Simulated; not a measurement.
# AlSiH₅ (singlet): one geometry, many settings at distance Al1–H4 along a hydrogen transfer = 1.853 Å

What do other methods and options give for AlSiH₅ (singlet) at this geometry, and how long do they take?

Program: an electronic-structure code, Gaussian basis. Level of theory: the settings change from run to run. These are calculated values, not measurements.

8 further runs of the same task are left out: 1 for a mislabelled method, 7 that didn't finish.

## Step 1: The system

The geometry derives from fragments relaxed apart (PBE0/def2-TZVP) and kept rigid, so it is no stationary point. A hydrogen atom is moved between rigid fragments.

7 atoms, charge 0, spin multiplicity 1.

Atoms are counted from 1 here; the program's logs count them from 0.

Bond lengths: Al1–H2 1.586 Å, Al1–H3 1.586 Å, Al1–H4 1.853 Å, H4–Si5 1.547 Å, Si5–H6 1.526 Å, Si5–H7 1.526 Å. Angles: H2–Al1–H3 120.0°, H2–Al1–H4 120.0°, H3–Al1–H4 120.0°, Al1–H4–Si5 180.0°, H4–Si5–H6 113.7°, H4–Si5–H7 113.7°, H6–Si5–H7 91.2°.

## Step 2: CCSD on RHF/def2-SVP

The input, in.yaml:

```yaml
crystal:
  periodic: [false, false, false]
  atoms:
    - {symbol: Al, position_ang: [-1.727727, 0.029322, 0.000000]}
    - {symbol: H, position_ang: [-2.520651, 1.402706, 0.000000]}
    - {symbol: H, position_ang: [-2.520651, -1.344062, 0.000000]}
    - {symbol: H, position_ang: [0.125273, 0.029322, 0.000000]}
    - {symbol: Si, position_ang: [1.672273, 0.029322, 0.000000]}
    - {symbol: H, position_ang: [2.284453, -0.844962, 1.090012]}
    - {symbol: H, position_ang: [2.284453, -0.844962, -1.090012]}
basis:
  gaussian: {orbitals: def2-SVP}
magnetization: {spin_polarized: false}
correlation: {method: ccsd, electrons: outside_noble_gas, diis_vectors: 2}
accuracy: high
```

On the command line:

```bash
$ dft run in.yaml --threads 1 --pin off --events-out ev --progress --plain --max-ram 2393MiB
```

What it wrote (excerpt; [...] marks lines left out):

```text
Functional definition: HF
  name "HF"
  cite "Fock, Z. Phys. 61, 126 (1930) doi:10.1007/BF01340294"
  parent pbe
[...]
1216 factors; integrals over basis functions are off by at most 4.0e-9 eV
[...]
mean field -14515.83614861 eV, -533.4471392741 hartree, gradient 2.1e-8 eV, S^2 0.000000; 0 other end points of the search recorded, 0 dependent functions left out; unrestricted orbitals would lower it
10 core orbitals not correlated: weight in the atoms' cores, before any rotation towards them, 1.000 or more for the frozen orbitals, at most 0.000 for the correlated occupied ones
reference -14515.83614861 eV, -533.4471392741 hartree; 6, 6 occupied and 45, 45 virtual orbitals, 1216 factors
second order -4.82991997 eV of doubles, -0.00000000 eV of singles
cycle   1  -5.72786177 eV  change   -9.0e-1 eV  update   8.3e-2
[...]
cycle  39  -6.11767985 eV  change   4.0e-10 eV  update  8.6e-10
Total energy: -14521.95382845 eV, -533.6719598618 hartree
```

Wall time 1.7 s (1 thread of Arm Neoverse V2, shared host).

From the report: correlation -6.1177 eV; T1 0.024; largest double amplitude 0.10.

## Step 3: MP2 on RHF/def2-SVP

Changes to in.yaml since step 2:

```diff
@@ -13,3 +13,3 @@
 magnetization: {spin_polarized: false}
-correlation: {method: ccsd, electrons: outside_noble_gas, diis_vectors: 2}
-accuracy: high
+correlation: {method: mp2, electrons: valence}
+output: {forces: true}
```

Launched as before.

What it wrote (excerpt; [...] marks lines left out):

```text
Functional definition: HF
  name "HF"
  cite "Fock, Z. Phys. 61, 126 (1930) doi:10.1007/BF01340294"
  parent pbe
[...]
586 factors; integrals over basis functions are off by at most 1.6e-3 eV
[...]
mean field -14515.83611430 eV, -533.4471380136 hartree, gradient 1.5e-6 eV, S^2 0.000000; 0 other end points of the search recorded, 0 dependent functions left out; unrestricted orbitals would lower it
[...]
10 core orbitals not correlated: weight in the atoms' cores, before any rotation towards them, 1.000 or more for the frozen orbitals, at most 0.000 for the correlated occupied ones
reference -14515.83611430 eV, -533.4471380136 hartree; 6, 6 occupied and 45, 45 virtual orbitals, 586 factors
second order -4.82988530 eV of doubles, -0.00000000 eV of singles
[...]
Total energy: -14520.66599960 eV, -533.6246330244 hartree
Atom 0 at    -1.727727     0.029322     0.000000 Å, force     0.382478    -0.670005    -0.000000 eV/Å
Atom 1 at    -2.520651     1.402706     0.000000 Å, force     0.463870    -0.049242     0.000000 eV/Å
Atom 2 at    -2.520651    -1.344062     0.000000 Å, force     0.149466     0.137055     0.000000 eV/Å
Atom 3 at     0.125273     0.029322     0.000000 Å, force    -2.486121    -0.167535    -0.000000 eV/Å
Atom 4 at     1.672273     0.029322     0.000000 Å, force     3.290879     1.015974    -0.000000 eV/Å
Atom 5 at     2.284453    -0.844962     1.090012 Å, force    -0.900286    -0.133123     0.124218 eV/Å
Atom 6 at     2.284453    -0.844962    -1.090012 Å, force    -0.900286    -0.133123    -0.124218 eV/Å
Dipole moment:    -0.814690    -0.008253    -0.000000 e Å
```

It took 0.63 s on 1 thread of Arm Neoverse V2, shared host.

## Step 4: CCSD on RHF/def2-SVP

Changes to in.yaml since step 3:

```diff
@@ -13,3 +13,2 @@
 magnetization: {spin_polarized: false}
-correlation: {method: mp2, electrons: valence}
-output: {forces: true}
+correlation: {method: ccsd, electrons: all}
```

Same command.

What it wrote (excerpt; [...] marks lines left out):

```text
Functional definition: HF
  name "HF"
  cite "Fock, Z. Phys. 61, 126 (1930) doi:10.1007/BF01340294"
  parent pbe
[...]
586 factors; integrals over basis functions are off by at most 1.6e-3 eV
[...]
mean field -14515.83611430 eV, -533.4471380136 hartree, gradient 1.5e-6 eV, S^2 0.000000; 0 other end points of the search recorded, 0 dependent functions left out; unrestricted orbitals would lower it
reference -14515.83611430 eV, -533.4471380136 hartree; 16, 16 occupied and 45, 45 virtual orbitals, 586 factors
second order -5.31251034 eV of doubles, -0.00000000 eV of singles
cycle   1  -6.19063991 eV  change   -8.8e-1 eV  update   8.3e-2
[...]
cycle  11  -6.58077502 eV  change   -1.0e-5 eV  update   2.2e-5
Total energy: -14522.41688933 eV, -533.6889770351 hartree
```

Wall time 1.2 s (1 thread of Arm Neoverse V2, shared host).

From the report: correlation -6.5808 eV; T1 0.015; largest double amplitude 0.10.

## Step 5: CCSDT on UHF/STO-3G

Changes to in.yaml since step 4:

```diff
@@ -11,4 +11,4 @@
 basis:
-  gaussian: {orbitals: def2-SVP}
-magnetization: {spin_polarized: false}
-correlation: {method: ccsd, electrons: all}
+  gaussian: {orbitals: STO-3G}
+magnetization: {spin_polarized: true, initial_magnetization: 0}
+correlation: {method: ccsdt, electrons: all}
```

The command is unchanged.

What it wrote (excerpt; [...] marks lines left out):

```text
Functional definition: HF
  name "HF"
  cite "Fock, Z. Phys. 61, 126 (1930) doi:10.1007/BF01340294"
  parent pbe
[...]
377 factors; integrals over basis functions are off by at most 2.8e-8 eV
[...]
mean field -14349.52289815 eV, -527.3352400509 hartree, gradient 2.9e-6 eV, S^2 0.628011; 9 other end points of the search recorded, 0 dependent functions left out
determinant -14349.52289815 eV, -527.3352400509 hartree, with singles and doubles -14352.73840944 eV, -527.4534079114 hartree
determinant -14347.12537367 eV, -527.2471326515 hartree, with singles and doubles -14350.81326111 eV, -527.3826600152 hartree
determinant -14346.17865442 eV, -527.2123413607 hartree, with singles and doubles -14349.29511720 eV, -527.3268692556 hartree
determinant -14349.21196636 eV, -527.3238135185 hartree, with singles and doubles -14352.81618398 eV, -527.4562660730 hartree
reference -14349.52289815 eV, -527.3352400509 hartree; 16, 16 occupied and 7, 7 virtual orbitals, 377 factors
second order -2.11720278 eV of doubles, -0.00000000 eV of singles
cycle   1  -2.68624816 eV  change   -5.7e-1 eV  update   7.7e-2
[...]
cycle  23  -3.39573693 eV  change   -1.7e-6 eV  update   3.9e-7
Total energy: -14352.91863507 eV, -527.4600310813 hartree
```

Wall time 7.5 s (1 thread of Arm Neoverse V2, shared host).

From the report: ⟨S²⟩ of the determinant 0.628 (pure singlet: 0.00); correlation -3.3957 eV; T1 0.057; largest double amplitude 0.34. The determinant is far from a pure spin state, so its energy mixes those of several spin states (harmless only where they are near-degenerate, as at dissociation).

## Step 6: CCSD(T) on UHF/6-31G

Changes to in.yaml since step 5:

```diff
@@ -11,4 +11,4 @@
 basis:
-  gaussian: {orbitals: STO-3G}
+  gaussian: {orbitals: 6-31G}
 magnetization: {spin_polarized: true, initial_magnetization: 0}
-correlation: {method: ccsdt, electrons: all}
+correlation: {method: ccsd_t, electrons: valence}
```

Same command.

What it wrote (excerpt; [...] marks lines left out):

```text
Functional definition: HF
  name "HF"
  cite "Fock, Z. Phys. 61, 126 (1930) doi:10.1007/BF01340294"
  parent pbe
[...]
438 factors; integrals over basis functions are off by at most 1.7e-4 eV
[...]
mean field -14518.03447658 eV, -533.5279263372 hartree, gradient 3.1e-6 eV, S^2 0.353567; 13 other end points of the search recorded, 0 dependent functions left out
determinant -14518.03447658 eV, -533.5279263372 hartree, with singles and doubles -14521.58545728 eV, -533.6584224709 hartree
determinant -14517.14919903 eV, -533.4953929873 hartree, with singles and doubles -14520.49282349 eV, -533.6182689197 hartree
determinant -14516.59135688 eV, -533.4748926664 hartree, with singles and doubles -14520.22007241 eV, -533.6082455026 hartree
determinant -14517.99194553 eV, -533.5263633499 hartree, with singles and doubles -14521.61705244 eV, -533.6595835714 hartree
determinant -14518.03447658 eV, -533.5279263372 hartree, with singles and doubles -14521.60548236 eV, -533.6591583789 hartree
determinant -14517.99194553 eV, -533.5263633499 hartree, with singles and doubles -14521.61730454 eV, -533.6595928361 hartree
10 core orbitals not correlated: weight in the atoms' cores, before any rotation towards them, 1.000 or more for the frozen orbitals, at most 0.000 for the correlated occupied ones
reference -14517.99194553 eV, -533.5263633499 hartree; 6, 6 occupied and 20, 20 virtual orbitals, 438 factors
second order -2.62182096 eV of doubles, -0.00000000 eV of singles
cycle   1  -3.62535534 eV  change    3.7e-6 eV  update   1.9e-6
perturbative correction -0.07500165 eV, -0.0027562597 hartree
Total energy: -14521.69230251 eV, -533.6623489608 hartree
```

Wall time 2.5 s (1 thread of Arm Neoverse V2, shared host).

From the report: ⟨S²⟩ of the determinant 0.000 (pure singlet: 0.00); correlation -3.7004 eV; T1 0.026; largest double amplitude 0.13.

## Step 7: CASSCF(4,2)/STO-3G

Changes to in.yaml since step 6:

```diff
@@ -11,4 +11,5 @@
 basis:
-  gaussian: {orbitals: 6-31G}
-magnetization: {spin_polarized: true, initial_magnetization: 0}
-correlation: {method: ccsd_t, electrons: valence}
+  gaussian: {orbitals: STO-3G}
+correlation: {active_space: {window: {electrons: 4, orbitals: 2}}}
+scf: {lower_state_search: full}
+output: {forces: true}
```

Same command.

What it wrote (excerpt; [...] marks lines left out):

```text
Functional definition: HF
  name "HF"
  cite "Fock, Z. Phys. 61, 126 (1930) doi:10.1007/BF01340294"
  parent pbe
[...]
248 factors; integrals over basis functions are off by at most 6.1e-5 eV
[...]
mean field -14349.21181002 eV, -527.3238077733 hartree, gradient 5.1e-7 eV, S^2 0.000000; 0 other end points of the search recorded, 0 dependent functions left out
reference -14349.21181002 eV, -527.3238077733 hartree; 16, 16 occupied and 7, 7 virtual orbitals, 248 factors
state -14349.21181002 eV, -527.3238077733 hartree
[...]
Total energy: -14349.21181002 eV, -527.3238077733 hartree
Atom 0 at    -1.727727     0.029322     0.000000 Å, force     0.224015    -0.360990    -0.000000 eV/Å
Atom 1 at    -2.520651     1.402706     0.000000 Å, force     1.390716    -1.957871     0.000000 eV/Å
Atom 2 at    -2.520651    -1.344062     0.000000 Å, force     1.303021     1.949169     0.000000 eV/Å
Atom 3 at     0.125273     0.029322     0.000000 Å, force    -5.086529    -0.874050    -0.000000 eV/Å
Atom 4 at     1.672273     0.029322     0.000000 Å, force     5.652456     0.345067    -0.000000 eV/Å
Atom 5 at     2.284453    -0.844962     1.090012 Å, force    -1.741839     0.449338    -0.998514 eV/Å
Atom 6 at     2.284453    -0.844962    -1.090012 Å, force    -1.741839     0.449338     0.998514 eV/Å
Dipole moment:    -0.778120    -0.020828     0.000000 e Å
```

Run time: 0.42 s. Hardware: 1 thread of Arm Neoverse V2, shared host.

From the report: 1 determinant; active occupations 2.00, 2.00. With so small a space the active step adds no correlation: the energy is the mean field's.

## Step 8: MP2 on UHF/cc-pVDZ

Changes to in.yaml since step 7:

```diff
@@ -11,5 +11,4 @@
 basis:
-  gaussian: {orbitals: STO-3G}
-correlation: {active_space: {window: {electrons: 4, orbitals: 2}}}
-scf: {lower_state_search: full}
-output: {forces: true}
+  gaussian: {orbitals: cc-pVDZ}
+magnetization: {spin_polarized: true, initial_magnetization: 0}
+correlation: {method: mp2, electrons: outside_noble_gas}
```

Same command.

What it wrote (excerpt; [...] marks lines left out):

```text
Functional definition: HF
  name "HF"
  cite "Fock, Z. Phys. 61, 126 (1930) doi:10.1007/BF01340294"
  parent pbe
[...]
578 factors; integrals over basis functions are off by at most 1.2e-3 eV
[...]
mean field -14520.47354186 eV, -533.6175603331 hartree, gradient 5.8e-6 eV, S^2 0.380814; 11 other end points of the search recorded, 0 dependent functions left out
10 core orbitals not correlated: weight in the atoms' cores, before any rotation towards them, 1.000 or more for the frozen orbitals, at most 0.000 for the correlated occupied ones
reference -14520.47354186 eV, -533.6175603331 hartree; 6, 6 occupied and 45, 45 virtual orbitals, 578 factors
second order -4.72354963 eV of doubles, -0.00000000 eV of singles
Total energy: -14525.19709150 eV, -533.7911475803 hartree
```

Run time: 2.1 s. Hardware: 1 thread of Arm Neoverse V2, shared host.

From the report: ⟨S²⟩ of the determinant 0.381 (pure singlet: 0.00).

## Step 9: CASSCF(2,8)/6-31G

Changes to in.yaml since step 8:

```diff
@@ -11,4 +11,5 @@
 basis:
-  gaussian: {orbitals: cc-pVDZ}
-magnetization: {spin_polarized: true, initial_magnetization: 0}
-correlation: {method: mp2, electrons: outside_noble_gas}
+  gaussian: {orbitals: 6-31G}
+correlation: {active_space: {window: {electrons: 2, orbitals: 8}}}
+accuracy: high
+output: {forces: true}
```

Launched as before.

What it wrote (excerpt; [...] marks lines left out):

```text
Functional definition: HF
  name "HF"
  cite "Fock, Z. Phys. 61, 126 (1930) doi:10.1007/BF01340294"
  parent pbe
[...]
836 factors; integrals over basis functions are off by at most 3.5e-9 eV
[...]
mean field -14517.99210613 eV, -533.5263692518 hartree, gradient 1.8e-8 eV, S^2 0.000000; 0 other end points of the search recorded, 0 dependent functions left out
reference -14517.99210613 eV, -533.5263692518 hartree; 16, 16 occupied and 20, 20 virtual orbitals, 836 factors
state -14518.49865137 eV, -533.5449844458 hartree
[...]
WARN: the results are in doubt because the forces break the atoms' symmetry
Total energy: -14518.49865137 eV, -533.5449844458 hartree
Atom 0 at    -1.727727     0.029322     0.000000 Å, force     0.620586    -0.476262    -0.006135 eV/Å
Atom 1 at    -2.520651     1.402706     0.000000 Å, force     0.335710     0.201312     0.000849 eV/Å
Atom 2 at    -2.520651    -1.344062     0.000000 Å, force     0.097520    -0.163509     0.000648 eV/Å
Atom 3 at     0.125273     0.029322     0.000000 Å, force    -3.181911    -0.427128    -0.024438 eV/Å
Atom 4 at     1.672273     0.029322     0.000000 Å, force     3.601344     1.692772    -0.207007 eV/Å
Atom 5 at     2.284453    -0.844962     1.090012 Å, force    -0.646298    -0.508146     0.660746 eV/Å
Atom 6 at     2.284453    -0.844962    -1.090012 Å, force    -0.826951    -0.319040    -0.424662 eV/Å
Dipole moment:    -0.971658    -0.129888     0.017169 e Å
In doubt: the forces break the atoms' symmetry
```

Run time: 11 s. Hardware: 1 thread of Arm Neoverse V2, shared host.

From the report: 64 determinants; active occupations 1.97, 0.03, 0.00, 0.00, 0.00, 0.00, 0.00, 0.00. Mind the lines of doubt at the end of the log.

## Step 10: All runs side by side

Where basis and cores are those of an earlier RCCSDT(Q)/cc-pVDZ run (-14526.8882 eV), and the state is the same kind, the miss against it is given. † marks a result that the program doubts.

| level | correlated | functions | energy (eV) | from RCCSDT(Q) (meV) | time |
| --- | --- | --- | --- | --- | --- |
| CCSD on RHF/def2-SVP | outside noble gas | 61 | -14521.9538 |  | 1.7 s |
| MP2 on RHF/def2-SVP | valence | 61 | -14520.6660 |  | 0.63 s |
| CCSD on RHF/def2-SVP | all | 61 | -14522.4169 |  | 1.2 s |
| CCSDT on UHF/STO-3G | all | 23 | -14352.9186 |  | 7.5 s |
| CCSD(T) on UHF/6-31G | valence | 36 | -14521.6923 |  | 2.5 s |
| CASSCF(4,2)/STO-3G |  | 23 | -14349.2118 |  | 0.42 s |
| MP2 on UHF/cc-pVDZ | outside noble gas | 61 | -14525.1971 | 1691.2 | 2.1 s |
| CASSCF(2,8)/6-31G † |  | 36 | -14518.4987 |  | 11 s |

## Step 11: What came out

| quantity | value |
| --- | --- |
| runs | 8 |
| quickest | CASSCF(4,2)/STO-3G, 0.42 s |
| slowest | CASSCF(2,8)/6-31G †, 11 s |

In words: Total energies in different bases, with other cores or another treatment of relativity can't be set against each other. CASSCF(2,8)/6-31G † took 26 times as long as CASSCF(4,2)/STO-3G; the jobs differ in more than the method.
